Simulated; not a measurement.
# BH4 (doublet): PBE, r2SCAN, PBE0, B3LYP, CAM-B3LYP, wB97M-V, B2PLYP over a scan of the distance B1–H4 along a hydrogen transfer, 6-31G, part 2 of 3

Gaussian basis; 6-31G, all electrons in the functionals, frozen cores in the correlation of double hybrids and RPA.

## Step 12: PBE0, 1.339 Å

in.yaml

```yaml
crystal:
  periodic: [false, false, false]
  atoms:
    - {symbol: B, position_ang: [-0.176189, 0.000000, 0.000000]}
    - {symbol: H, position_ang: [-0.772923, 1.033571, 0.000000]}
    - {symbol: H, position_ang: [-0.772922, -1.033571, 0.000000]}
    - {symbol: H, position_ang: [1.162811, 0.000000, 0.000000]}
    - {symbol: H, position_ang: [2.272811, 0.000000, 0.000000]}
basis:
  gaussian: {orbitals: 6-31G}
magnetization: {spin_polarized: true, initial_magnetization: 1}
hamiltonian: {xc: {name: PBE0}}
output: {orbitals: {seedname: orbitals}}
```

On the command line:

```sh
$ dft run in.yaml --threads 1 --pin off --events-out ev --progress --plain --max-ram 2393MiB
```

The log of the run, cut to the lines that bear on the results:

```text
Functional definition: PBE0
  name "PBE0"
  cite "Adamo & Barone, J. Chem. Phys. 110, 6158 (1999) doi:10.1063/1.478522"
  cite "Perdew, Burke & Ernzerhof, Phys. Rev. Lett. 77, 3865 (1996) doi:10.1103/PhysRevLett.77.3865"
  parent pbe
[...]
254 factors; integrals over basis functions are off by at most 4.9e-4 eV
[...]
mean field -735.68025102 eV, -27.0357505630 hartree, gradient 4.3e-5 eV, S^2 0.756277; 0 other end points of the search recorded, 0 dependent functions left out
reference -735.68026919 eV, -27.0357512307 hartree; 5, 4 occupied and 12, 13 virtual orbitals, 254 factors
Total energy: -735.68026919 eV, -27.0357512307 hartree
```

Wall time 0.3 s (1 thread of Arm Neoverse V2, shared host).

From the report: ⟨S²⟩ of the determinant 0.756 (pure doublet: 0.75).

From 1.194 Å: +1.4 kcal/mol.

## Step 13: PBE0, 1.412 Å

in.yaml

```yaml
crystal:
  periodic: [false, false, false]
  atoms:
    - {symbol: B, position_ang: [-0.181146, 0.000000, 0.000000]}
    - {symbol: H, position_ang: [-0.777880, 1.033571, 0.000000]}
    - {symbol: H, position_ang: [-0.777880, -1.033571, 0.000000]}
    - {symbol: H, position_ang: [1.230854, 0.000000, 0.000000]}
    - {symbol: H, position_ang: [2.267854, 0.000000, 0.000000]}
basis:
  gaussian: {orbitals: 6-31G}
magnetization: {spin_polarized: true, initial_magnetization: 1}
hamiltonian: {xc: {name: PBE0}}
output: {orbitals: {seedname: orbitals}}
```

Launched as before.

The log of the run, cut to the lines that bear on the results:

```text
Functional definition: PBE0
  name "PBE0"
  cite "Adamo & Barone, J. Chem. Phys. 110, 6158 (1999) doi:10.1063/1.478522"
  cite "Perdew, Burke & Ernzerhof, Phys. Rev. Lett. 77, 3865 (1996) doi:10.1103/PhysRevLett.77.3865"
  parent pbe
[...]
254 factors; integrals over basis functions are off by at most 4.8e-4 eV
[...]
mean field -735.62229932 eV, -27.0336208774 hartree, gradient 3.4e-5 eV, S^2 0.758100; 1 other end points of the search recorded, 0 dependent functions left out
reference -735.62231748 eV, -27.0336215447 hartree; 5, 4 occupied and 12, 13 virtual orbitals, 254 factors
Total energy: -735.62231748 eV, -27.0336215447 hartree
```

Wall time 0.33 s (1 thread of Arm Neoverse V2, shared host).

From the report: ⟨S²⟩ of the determinant 0.758 (pure doublet: 0.75).

From 1.194 Å: +2.7 kcal/mol.

The fields below are evaluated on a grid from the run's orbitals.

Frontier orbitals at PBE0/6-31G (alpha spin), with the share of their density that lies nearest to each atom:

```tsv
orbital	energy (eV)	lies on
HOMO	-5.86	H5 48 %; B1 25 %; H4 15 %
LUMO	-2.15	B1 63 %; H2, H3 about 14 % each; H4 10 %
```

ELF in a plane through or near 5 of the atoms.

Ten even steps from '0' (0.00) to '9' (1.00):
```
0000000000000000000000000000
0000000000000000000000000000
0000000000000000000000000000
0000000147773100000000000000
0000000589997300000000000000
0000006999998510000011000000
0000008999999631001466300000
0000006999999754434899961000
0000002579985688988999995000
0000000247745389998999997000
0000000247745389998999997000
0000002579975688988999995000
0000006999999754434899961000
0000008999999631001466300000
0000006999998510000011000000
0000000589997300000000000000
0000000147773100000000000000
0000000000000000000000000000
0000000000000000000000000000
0000000000000000000000000000
```
The map spans 9.0 Å across and 7.3 Å up, centred on the molecule. Atoms in the plane (x, y in Å): B1 (-0.5, 0.0), H2 (-1.1, 1.0), H3 (-1.1, -1.0), H4 (0.9, 0.0), H5 (1.9, 0.0).

On the surface of density 0.002 e/bohr³ the electrostatic potential runs from -0.42 to 1.93 V.

The spin density lies nearest to H5 56 %; B1 24 %; H4 13 %.

## Step 14: B3LYP, 1.194 Å

in.yaml

```yaml
crystal:
  periodic: [false, false, false]
  atoms:
    - {symbol: B, position_ang: [-0.166306, 0.000000, 0.000000]}
    - {symbol: H, position_ang: [-0.763040, 1.033571, 0.000000]}
    - {symbol: H, position_ang: [-0.763040, -1.033571, 0.000000]}
    - {symbol: H, position_ang: [1.027159, 0.000000, 0.000000]}
    - {symbol: H, position_ang: [2.282694, 0.000000, 0.000000]}
basis:
  gaussian: {orbitals: 6-31G}
magnetization: {spin_polarized: true, initial_magnetization: 1}
hamiltonian: {xc: {name: B3LYP}}
```

The command is unchanged.

The log of the run, cut to the lines that bear on the results:

```text
Functional definition: B3LYP
  name "B3LYP"
  cite "Stephens, Devlin, Chabalowski & Frisch, J. Phys. Chem. 98, 11623 (1994) doi:10.1021/j100096a001"
  cite "Becke, Phys. Rev. A 38, 3098 (1988) doi:10.1103/PhysRevA.38.3098"
  cite "Lee, Yang & Parr, Phys. Rev. B 37, 785 (1988) doi:10.1103/PhysRevB.37.785"
  cite "Vosko, Wilk & Nusair, Can. J. Phys. 58, 1200 (1980) doi:10.1139/p80-159"
[...]
254 factors; integrals over basis functions are off by at most 4.6e-4 eV
[...]
mean field -737.36036288 eV, -27.0974935351 hartree, gradient 2.9e-5 eV, S^2 0.752475; 0 other end points of the search recorded, 0 dependent functions left out
reference -737.36054515 eV, -27.0975002333 hartree; 5, 4 occupied and 12, 13 virtual orbitals, 254 factors
Total energy: -737.36054515 eV, -27.0975002333 hartree
```

Run time: 0.33 s. Hardware: 1 thread of Arm Neoverse V2, shared host.

From the report: ⟨S²⟩ of the determinant 0.752 (pure doublet: 0.75).

## Step 15: B3LYP, 1.266 Å

in.yaml

```yaml
crystal:
  periodic: [false, false, false]
  atoms:
    - {symbol: B, position_ang: [-0.171232, 0.000000, 0.000000]}
    - {symbol: H, position_ang: [-0.767965, 1.033571, 0.000000]}
    - {symbol: H, position_ang: [-0.767965, -1.033571, 0.000000]}
    - {symbol: H, position_ang: [1.094768, 0.000000, 0.000000]}
    - {symbol: H, position_ang: [2.277768, 0.000000, 0.000000]}
basis:
  gaussian: {orbitals: 6-31G}
magnetization: {spin_polarized: true, initial_magnetization: 1}
hamiltonian: {xc: {name: B3LYP}}
```

The command is unchanged.

The log of the run, cut to the lines that bear on the results:

```text
Functional definition: B3LYP
  name "B3LYP"
  cite "Stephens, Devlin, Chabalowski & Frisch, J. Phys. Chem. 98, 11623 (1994) doi:10.1021/j100096a001"
  cite "Becke, Phys. Rev. A 38, 3098 (1988) doi:10.1103/PhysRevA.38.3098"
  cite "Lee, Yang & Parr, Phys. Rev. B 37, 785 (1988) doi:10.1103/PhysRevB.37.785"
  cite "Vosko, Wilk & Nusair, Can. J. Phys. 58, 1200 (1980) doi:10.1139/p80-159"
[...]
254 factors; integrals over basis functions are off by at most 4.9e-4 eV
[...]
mean field -737.35796330 eV, -27.0974053521 hartree, gradient 3.1e-5 eV, S^2 0.753634; 0 other end points of the search recorded, 0 dependent functions left out
reference -737.35814563 eV, -27.0974120526 hartree; 5, 4 occupied and 12, 13 virtual orbitals, 254 factors
Total energy: -737.35814563 eV, -27.0974120526 hartree
```

It took 0.33 s on 1 thread of Arm Neoverse V2, shared host.

From the report: ⟨S²⟩ of the determinant 0.754 (pure doublet: 0.75).

From 1.194 Å: +0.1 kcal/mol.

## Step 16: B3LYP, 1.339 Å

in.yaml

```yaml
crystal:
  periodic: [false, false, false]
  atoms:
    - {symbol: B, position_ang: [-0.176189, 0.000000, 0.000000]}
    - {symbol: H, position_ang: [-0.772923, 1.033571, 0.000000]}
    - {symbol: H, position_ang: [-0.772922, -1.033571, 0.000000]}
    - {symbol: H, position_ang: [1.162811, 0.000000, 0.000000]}
    - {symbol: H, position_ang: [2.272811, 0.000000, 0.000000]}
basis:
  gaussian: {orbitals: 6-31G}
magnetization: {spin_polarized: true, initial_magnetization: 1}
hamiltonian: {xc: {name: B3LYP}}
```

The command is unchanged.

The log of the run, cut to the lines that bear on the results:

```text
Functional definition: B3LYP
  name "B3LYP"
  cite "Stephens, Devlin, Chabalowski & Frisch, J. Phys. Chem. 98, 11623 (1994) doi:10.1021/j100096a001"
  cite "Becke, Phys. Rev. A 38, 3098 (1988) doi:10.1103/PhysRevA.38.3098"
  cite "Lee, Yang & Parr, Phys. Rev. B 37, 785 (1988) doi:10.1103/PhysRevB.37.785"
  cite "Vosko, Wilk & Nusair, Can. J. Phys. 58, 1200 (1980) doi:10.1139/p80-159"
[...]
254 factors; integrals over basis functions are off by at most 4.9e-4 eV
[...]
mean field -737.31009965 eV, -27.0956463955 hartree, gradient 3.0e-5 eV, S^2 0.755107; 0 other end points of the search recorded, 0 dependent functions left out
reference -737.31028252 eV, -27.0956531158 hartree; 5, 4 occupied and 12, 13 virtual orbitals, 254 factors
Total energy: -737.31028252 eV, -27.0956531158 hartree
```

Run time: 0.33 s. Hardware: 1 thread of Arm Neoverse V2, shared host.

From the report: ⟨S²⟩ of the determinant 0.755 (pure doublet: 0.75).

From 1.194 Å: +1.2 kcal/mol.

## Step 17: B3LYP, 1.412 Å

in.yaml

```yaml
crystal:
  periodic: [false, false, false]
  atoms:
    - {symbol: B, position_ang: [-0.181146, 0.000000, 0.000000]}
    - {symbol: H, position_ang: [-0.777880, 1.033571, 0.000000]}
    - {symbol: H, position_ang: [-0.777880, -1.033571, 0.000000]}
    - {symbol: H, position_ang: [1.230854, 0.000000, 0.000000]}
    - {symbol: H, position_ang: [2.267854, 0.000000, 0.000000]}
basis:
  gaussian: {orbitals: 6-31G}
magnetization: {spin_polarized: true, initial_magnetization: 1}
hamiltonian: {xc: {name: B3LYP}}
```

Same command.

The log of the run, cut to the lines that bear on the results:

```text
Functional definition: B3LYP
  name "B3LYP"
  cite "Stephens, Devlin, Chabalowski & Frisch, J. Phys. Chem. 98, 11623 (1994) doi:10.1021/j100096a001"
  cite "Becke, Phys. Rev. A 38, 3098 (1988) doi:10.1103/PhysRevA.38.3098"
  cite "Lee, Yang & Parr, Phys. Rev. B 37, 785 (1988) doi:10.1103/PhysRevB.37.785"
  cite "Vosko, Wilk & Nusair, Can. J. Phys. 58, 1200 (1980) doi:10.1139/p80-159"
[...]
254 factors; integrals over basis functions are off by at most 4.8e-4 eV
[...]
mean field -737.25842073 eV, -27.0937472301 hartree, gradient 1.8e-5 eV, S^2 0.756511; 1 other end points of the search recorded, 0 dependent functions left out
reference -737.25860426 eV, -27.0937539746 hartree; 5, 4 occupied and 12, 13 virtual orbitals, 254 factors
Total energy: -737.25860426 eV, -27.0937539746 hartree
```

Wall time 0.36 s (1 thread of Arm Neoverse V2, shared host).

From the report: ⟨S²⟩ of the determinant 0.757 (pure doublet: 0.75).

From 1.194 Å: +2.4 kcal/mol.

## Step 18: CAM-B3LYP, 1.194 Å

in.yaml

```yaml
crystal:
  periodic: [false, false, false]
  atoms:
    - {symbol: B, position_ang: [-0.166306, 0.000000, 0.000000]}
    - {symbol: H, position_ang: [-0.763040, 1.033571, 0.000000]}
    - {symbol: H, position_ang: [-0.763040, -1.033571, 0.000000]}
    - {symbol: H, position_ang: [1.027159, 0.000000, 0.000000]}
    - {symbol: H, position_ang: [2.282694, 0.000000, 0.000000]}
basis:
  gaussian: {orbitals: 6-31G}
magnetization: {spin_polarized: true, initial_magnetization: 1}
hamiltonian: {xc: {name: CAM-B3LYP}}
```

The command is unchanged.

The log of the run, cut to the lines that bear on the results:

```text
Functional definition: CAM-B3LYP
  name "CAM-B3LYP"
  cite "Yanai, Tew & Handy, Chem. Phys. Lett. 393, 51 (2004) doi:10.1016/j.cplett.2004.06.011"
  cite "Iikura, Tsuneda, Yanai & Hirao, J. Chem. Phys. 115, 3540 (2001) doi:10.1063/1.1383587"
  cite "Becke, Phys. Rev. A 38, 3098 (1988) doi:10.1103/PhysRevA.38.3098"
  cite "Lee, Yang & Parr, Phys. Rev. B 37, 785 (1988) doi:10.1103/PhysRevB.37.785"
[...]
254 factors; integrals over basis functions are off by at most 4.6e-4 eV
118 factors; integrals over basis functions are off by at most 8.7e-6 eV
[...]
mean field -736.36474043 eV, -27.0609050849 hartree, gradient 2.8e-5 eV, S^2 0.753009; 0 other end points of the search recorded, 0 dependent functions left out
reference -736.36482884 eV, -27.0609083340 hartree; 5, 4 occupied and 12, 13 virtual orbitals, 254 factors
Total energy: -736.36482884 eV, -27.0609083340 hartree
```

It took 0.39 s on 1 thread of Arm Neoverse V2, shared host.

From the report: ⟨S²⟩ of the determinant 0.753 (pure doublet: 0.75).

## Step 19: CAM-B3LYP, 1.266 Å

in.yaml

```yaml
crystal:
  periodic: [false, false, false]
  atoms:
    - {symbol: B, position_ang: [-0.171232, 0.000000, 0.000000]}
    - {symbol: H, position_ang: [-0.767965, 1.033571, 0.000000]}
    - {symbol: H, position_ang: [-0.767965, -1.033571, 0.000000]}
    - {symbol: H, position_ang: [1.094768, 0.000000, 0.000000]}
    - {symbol: H, position_ang: [2.277768, 0.000000, 0.000000]}
basis:
  gaussian: {orbitals: 6-31G}
magnetization: {spin_polarized: true, initial_magnetization: 1}
hamiltonian: {xc: {name: CAM-B3LYP}}
```

Launched as before.

The log of the run, cut to the lines that bear on the results:

```text
Functional definition: CAM-B3LYP
  name "CAM-B3LYP"
  cite "Yanai, Tew & Handy, Chem. Phys. Lett. 393, 51 (2004) doi:10.1016/j.cplett.2004.06.011"
  cite "Iikura, Tsuneda, Yanai & Hirao, J. Chem. Phys. 115, 3540 (2001) doi:10.1063/1.1383587"
  cite "Becke, Phys. Rev. A 38, 3098 (1988) doi:10.1103/PhysRevA.38.3098"
  cite "Lee, Yang & Parr, Phys. Rev. B 37, 785 (1988) doi:10.1103/PhysRevB.37.785"
[...]
254 factors; integrals over basis functions are off by at most 4.9e-4 eV
118 factors; integrals over basis functions are off by at most 7.4e-6 eV
[...]
mean field -736.35022023 eV, -27.0603714772 hartree, gradient 4.9e-5 eV, S^2 0.754587; 0 other end points of the search recorded, 0 dependent functions left out
reference -736.35030869 eV, -27.0603747282 hartree; 5, 4 occupied and 12, 13 virtual orbitals, 254 factors
Total energy: -736.35030869 eV, -27.0603747282 hartree
```

Wall time 0.39 s (1 thread of Arm Neoverse V2, shared host).

From the report: ⟨S²⟩ of the determinant 0.755 (pure doublet: 0.75).

From 1.194 Å: +0.3 kcal/mol.

## Step 20: CAM-B3LYP, 1.339 Å

in.yaml

```yaml
crystal:
  periodic: [false, false, false]
  atoms:
    - {symbol: B, position_ang: [-0.176189, 0.000000, 0.000000]}
    - {symbol: H, position_ang: [-0.772923, 1.033571, 0.000000]}
    - {symbol: H, position_ang: [-0.772922, -1.033571, 0.000000]}
    - {symbol: H, position_ang: [1.162811, 0.000000, 0.000000]}
    - {symbol: H, position_ang: [2.272811, 0.000000, 0.000000]}
basis:
  gaussian: {orbitals: 6-31G}
magnetization: {spin_polarized: true, initial_magnetization: 1}
hamiltonian: {xc: {name: CAM-B3LYP}}
```

The command is unchanged.

The log of the run, cut to the lines that bear on the results:

```text
Functional definition: CAM-B3LYP
  name "CAM-B3LYP"
  cite "Yanai, Tew & Handy, Chem. Phys. Lett. 393, 51 (2004) doi:10.1016/j.cplett.2004.06.011"
  cite "Iikura, Tsuneda, Yanai & Hirao, J. Chem. Phys. 115, 3540 (2001) doi:10.1063/1.1383587"
  cite "Becke, Phys. Rev. A 38, 3098 (1988) doi:10.1103/PhysRevA.38.3098"
  cite "Lee, Yang & Parr, Phys. Rev. B 37, 785 (1988) doi:10.1103/PhysRevB.37.785"
[...]
254 factors; integrals over basis functions are off by at most 4.9e-4 eV
118 factors; integrals over basis functions are off by at most 6.5e-6 eV
[...]
mean field -736.28864478 eV, -27.0581086212 hartree, gradient 6.5e-5 eV, S^2 0.756672; 0 other end points of the search recorded, 0 dependent functions left out
reference -736.28873356 eV, -27.0581118840 hartree; 5, 4 occupied and 12, 13 virtual orbitals, 254 factors
Total energy: -736.28873356 eV, -27.0581118840 hartree
```

Wall time 0.39 s (1 thread of Arm Neoverse V2, shared host).

From the report: ⟨S²⟩ of the determinant 0.757 (pure doublet: 0.75).

From 1.194 Å: +1.8 kcal/mol.

## Step 21: CAM-B3LYP, 1.412 Å

in.yaml

```yaml
crystal:
  periodic: [false, false, false]
  atoms:
    - {symbol: B, position_ang: [-0.181146, 0.000000, 0.000000]}
    - {symbol: H, position_ang: [-0.777880, 1.033571, 0.000000]}
    - {symbol: H, position_ang: [-0.777880, -1.033571, 0.000000]}
    - {symbol: H, position_ang: [1.230854, 0.000000, 0.000000]}
    - {symbol: H, position_ang: [2.267854, 0.000000, 0.000000]}
basis:
  gaussian: {orbitals: 6-31G}
magnetization: {spin_polarized: true, initial_magnetization: 1}
hamiltonian: {xc: {name: CAM-B3LYP}}
```

Same command.

The log of the run, cut to the lines that bear on the results:

```text
Functional definition: CAM-B3LYP
  name "CAM-B3LYP"
  cite "Yanai, Tew & Handy, Chem. Phys. Lett. 393, 51 (2004) doi:10.1016/j.cplett.2004.06.011"
  cite "Iikura, Tsuneda, Yanai & Hirao, J. Chem. Phys. 115, 3540 (2001) doi:10.1063/1.1383587"
  cite "Becke, Phys. Rev. A 38, 3098 (1988) doi:10.1103/PhysRevA.38.3098"
  cite "Lee, Yang & Parr, Phys. Rev. B 37, 785 (1988) doi:10.1103/PhysRevB.37.785"
[...]
254 factors; integrals over basis functions are off by at most 4.8e-4 eV
118 factors; integrals over basis functions are off by at most 5.8e-6 eV
[...]
mean field -736.22383281 eV, -27.0557268252 hartree, gradient 7.4e-5 eV, S^2 0.758730; 0 other end points of the search recorded, 0 dependent functions left out
reference -736.22392201 eV, -27.0557301035 hartree; 5, 4 occupied and 12, 13 virtual orbitals, 254 factors
Total energy: -736.22392201 eV, -27.0557301035 hartree
```

Run time: 0.39 s. Hardware: 1 thread of Arm Neoverse V2, shared host.

From the report: ⟨S²⟩ of the determinant 0.759 (pure doublet: 0.75).

From 1.194 Å: +3.2 kcal/mol.

## Step 22: wB97M-V, 1.194 Å

in.yaml

```yaml
crystal:
  periodic: [false, false, false]
  atoms:
    - {symbol: B, position_ang: [-0.166306, 0.000000, 0.000000]}
    - {symbol: H, position_ang: [-0.763040, 1.033571, 0.000000]}
    - {symbol: H, position_ang: [-0.763040, -1.033571, 0.000000]}
    - {symbol: H, position_ang: [1.027159, 0.000000, 0.000000]}
    - {symbol: H, position_ang: [2.282694, 0.000000, 0.000000]}
basis:
  gaussian: {orbitals: 6-31G}
magnetization: {spin_polarized: true, initial_magnetization: 1}
hamiltonian: {xc: {name: wB97M-V}}
output: {forces: true, orbitals: {seedname: orbitals}}
```

Same command.

The log of the run:

```text
Functional definition: wB97M-V
  name "wB97M-V"
  cite "Mardirossian & Head-Gordon, J. Chem. Phys. 144, 214110 (2016) doi:10.1063/1.4952647"
  cite "Becke, J. Chem. Phys. 107, 8554 (1997) doi:10.1063/1.475007"
  cite "Vydrov & Van Voorhis, J. Chem. Phys. 133, 244103 (2010) doi:10.1063/1.3521275"
  # Of w^i u^j: cxij and so on, Table III.
  parameter omega = 0.3/bohr
  parameter cx = 0.15
  parameter cx01 = 1.007
  parameter cx10 = 0.259
  parameter css00 = 0.443
  parameter css04 = -1.437
  parameter css10 = -4.535
  parameter css20 = -3.390
  parameter css43 = 4.278
  parameter cos00 = 1.000
  parameter cos10 = 1.358
  parameter cos20 = 2.924
  parameter cos21 = -8.812
  parameter cos60 = -1.390
  parameter cos61 = 9.142
  parameter b = 6.0
  parameter c = 0.01
  gx(w, u) = 1 - cx + cx01*u + cx10*w
  gss(w, u) = css00 + css04*u^4 + css10*w + css20*w^2 + css43*w^4*u^3
  gos(w, u) = cos00 + cos10*w + (cos20 + cos21*u)*w^2 + (cos60 + cos61*u)*w^6
  exchange = spin_sum(e_x_unif_sr(omega)*gx(b97_w, b97_u_x)) + cx*exact_x_sr(omega) + exact_x_lr(omega)
  correlation = spin_sum(e_c_pw_mod_same_spin*gss(b97_w, b97_u_same))
      + integral(e_c_pw_mod_opposite_spin*gos(b97_w_opposite, b97_u_opposite)) + vv10(b, c)
254 factors; integrals over basis functions are off by at most 4.6e-4 eV
91 factors; integrals over basis functions are off by at most 5.4e-6 eV
mean field evaluation 1: about -735.5666 eV, gradient 4.4e0 eV
mean field evaluation 2: about -735.8258 eV, gradient 1.6e0 eV
mean field evaluation 4: about -735.8829 eV, gradient 1.1e-1 eV
mean field evaluation 8: about -735.8666 eV, gradient 7.1e-3 eV
mean field -735.86659497 eV, -27.0425985769 hartree, gradient 1.1e-5 eV, S^2 0.751825; 0 other end points of the search recorded, 0 dependent functions left out
the calculation of the forces begins
reference -735.86661774 eV, -27.0425994135 hartree; 5, 4 occupied and 12, 13 virtual orbitals, 254 factors
Total energy: -735.86661774 eV, -27.0425994135 hartree
Atom 0 at    -0.166306     0.000000     0.000000 Å, force    -1.230371    -0.000000     0.000000 eV/Å
Atom 1 at    -0.763040     1.033571     0.000000 Å, force     0.071061    -0.015722    -0.000000 eV/Å
Atom 2 at    -0.763040    -1.033571     0.000000 Å, force     0.071061     0.015722    -0.000000 eV/Å
Atom 3 at     1.027159     0.000000     0.000000 Å, force     0.308943     0.000000    -0.000000 eV/Å
Atom 4 at     2.282694     0.000000     0.000000 Å, force     0.779307    -0.000000    -0.000000 eV/Å
Dipole moment:    -0.118603     0.000000    -0.000000 e Å
```

It took 1.6 s on 1 thread of Arm Neoverse V2, shared host.

From the report: ⟨S²⟩ of the determinant 0.752 (pure doublet: 0.75).

[end of part 2 of 3]
